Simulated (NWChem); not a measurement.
# C5H6 (2-methyl-1-buten-3-yne): B3LYP/def2-SVP

Wanted: energy and forces of C5H6 (2-methyl-1-buten-3-yne). Input form: an ASE script.

The results are computed with NWChem 7.3.0.

## Step 1: The molecule

C5H6 has 11 atoms, charge 0, and is taken as a singlet. SMILES: `C#CC(=C)C`. The shape is that of a PBE0-D4/def2-TZVP optimisation.

Bond lengths: C1–C2 1.203 Å, C2–C3 1.426 Å, C3–C4 1.335 Å, C3–C5 1.500 Å, C1–H6 1.064 Å, C4–H7 1.084 Å, C4–H8 1.082 Å, C5–H9 1.093 Å, C5–H10 1.093 Å, C5–H11 1.090 Å. Some angles: C1–C2–C3 177.6°, C2–C3–C4 120.8°, C2–C3–C5 116.1°, C4–C3–C5 123.1°, C2–C1–H6 179.2°, C3–C4–H7 120.7°, C3–C4–H8 121.4°, C3–C5–H9 110.6°, C3–C5–H10 110.6°, C3–C5–H11 110.8°.

## Step 2: Energy and forces at B3LYP/def2-SVP

run.py reads:

```python
from ase import Atoms
from ase.calculators.nwchem import NWChem

system = Atoms(['C', 'C', 'C', 'C', 'C', 'H', 'H', 'H', 'H', 'H', 'H'], positions=[
    [-1.345100, 1.765600, 1.023600],
    [-0.786700, 0.836000, 0.502900],
    [-0.073000, -0.237900, -0.105500],
    [-0.718400, -1.309500, -0.570900],
    [1.416500, -0.080200, -0.182900],
    [-1.852900, 2.580700, 1.482100],
    [-0.174900, -2.125300, -1.033200],
    [-1.795300, -1.393800, -0.500600],
    [1.842600, 0.040200, 0.816500],
    [1.678700, 0.815000, -0.752400],
    [1.874100, -0.947800, -0.659100],
])

calc = NWChem(
    label='mymol',
    theory='dft',
    memory='2200 mb',
    basis='def2-SVP',
    basispar='spherical bse',
    dft={'xc': 'b3lyp', 'mult': '1', 'grid': 'fine', 'convergence': 'energy 1e-08', 'iterations': '100', 'mulliken': None},
)
system.calc = calc

forces = system.get_forces()
print("Total energy (eV):", round(system.get_potential_energy(), 6))
print("forces (eV/A):")
for s, f in zip(system.symbols, forces):
    print(f"{s:2s} {f[0]:10.5f} {f[1]:10.5f} {f[2]:10.5f}")
print("dipole (e A):", system.get_dipole_moment().round(4))
```

The run is started by

```sh
$ export ASE_NWCHEM_COMMAND="nwchem PREFIX.nwi > PREFIX.nwo"
$ python run.py
```

What values should one expect? Wanted: total energy; dipole moment; HOMO energy; LUMO energy; HOMO–LUMO gap; largest force on an atom.

Computed results:

Level: B3LYP/def2-SVP.

```
                quantity          value
            total energy  -193.91341 Eh
           dipole moment         0.48 D
             HOMO energy       -6.67 eV
             LUMO energy       -0.72 eV
           HOMO–LUMO gap        5.95 eV
largest force on an atom     0.902 eV/Å
```

What this shows: The largest force is 0.90 eV/Å: the shape isn't a stationary point for this species at this level. Experiment gives 0.51 D for the dipole moment (NIST CCCBDB), so the computed value is 0.03 D (5 %) too low.

**Sources of the measured values.**

NIST CCCBDB quotes, for the gas: dipole moment 0.51 D.

Cost: the NWChem run behind this (11 atoms in its input) took 42 s (wall time) on one thread of Intel Xeon Platinum 8175M (Skylake/Cascade Lake). The host was shared with other jobs.
